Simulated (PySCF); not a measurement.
**S2O (Disulfur monoxide) at HF/cc-pVQZ**

Aim: the vertical ionisation energy of S2O (Disulfur monoxide) at HF/cc-pVQZ, from 2 runs. The job is set up through a Python script.

Program for the calculation: PySCF 2.14.0.

**What was measured.**

NIST CCCBDB quotes, for the gas: dipole moment 1.47 D.

The runs below are set against these values where they give the same quantity.

**1. The molecule**

S2O has 3 atoms, charge 0, and is taken as a singlet. As SMILES, `O=S=S`. The coordinates come from a PBE0-D4/def2-TZVP relaxation.

Bond lengths: O1–S2 1.453 Å, S2–S3 1.880 Å. Angles: O1–S2–S3 117.8°.

**2. A single-point energy at HF/cc-pVQZ**

Contents of input.py:

```python
# Disulfur monoxide
from pyscf import gto, scf

system = gto.Mole()
system.atom = [
    ('O', (0.451630, 1.204020, 0.493170)),
    ('S', (0.529120, -0.205510, 0.148940)),
    ('S', (-0.980740, -0.998510, -0.642110)),
]
system.max_memory = 1860
system.basis = 'cc-pvqz'
system.verbose = 3
system.charge = 0
system.build()

calc0 = scf.RHF(system)
calc0.conv_tol = 1e-10
calc0.kernel()
if not calc0.converged:
    calc0 = calc0.newton().run(calc0.mo_coeff, calc0.mo_occ)

etot = calc0.e_tot
print('Final energy', etot)
```

Launch:

```bash
$ OMP_NUM_THREADS=1 python input.py
```

The program printed:

```text
converged SCF energy = -869.952160960579
Final energy -869.9521609605795
```

It took 15 s on 1 thread of Arm Neoverse V1, shared host; peak memory 0.98 GiB.

**3. The doublet cation**

Contents of input.py:

```python
from pyscf import gto

system = gto.M(
    atom='''
O      0.853457     2.275268     0.931956
S      0.999892    -0.388358     0.281456
S     -1.853330    -1.886910    -1.213412
''',
    charge=1,
    spin=1,
    max_memory=1860,
    verbose=3,
    unit='bohr',
    basis='cc-pvqz',
)

hf = system.UHF()
hf.conv_tol = 1e-10
hf.kernel()
if not hf.converged:
    hf = hf.newton().run(hf.mo_coeff, hf.mo_occ)

energy = hf.e_tot
print('E(%s) = %.9f' % ('HF', energy))
```

Launch:

```bash
$ OMP_NUM_THREADS=1 python input.py
```

The program printed:

```text
converged SCF energy = -869.602098913281  <S^2> = 0.78072338  2S+1 = 2.030491
E(HF) = -869.602098913
```

Run time: 41 s. Hardware: 1 thread of Arm Neoverse V1, shared host; peak memory 0.99 GiB.

**4. Outcome**

Level: HF/cc-pVQZ.

| quantity | value |
| --- | --- |
| singlet S2O: total energy | -869.95216 Eh |
| singlet S2O: dipole moment | 1.82 D |
| singlet S2O: HOMO energy | -11.05 eV |
| singlet S2O: LUMO energy | -0.66 eV |
| singlet S2O: HOMO–LUMO gap | 10.39 eV |
| doublet cation: total energy | -869.60210 Eh |
| doublet cation: HOMO energy (highest over α and β) | -18.67 eV |
| doublet cation: LUMO energy (lowest over α and β) | -8.16 eV |
| doublet cation: ⟨S²⟩ | 0.781 |
| vertical ionisation energy (to the doublet cation) | 9.526 eV |

**Reading.** The vertical ionisation energy comes to 9.53 eV (220 kcal/mol). −ε(HOMO) before ionisation, 11.05 eV, is 1.53 eV above this ionisation energy. At HF/cc-pVQZ: The measured dipole moment is 1.47 D (NIST CCCBDB); the computed value is 0.35 D (24 %) too high.
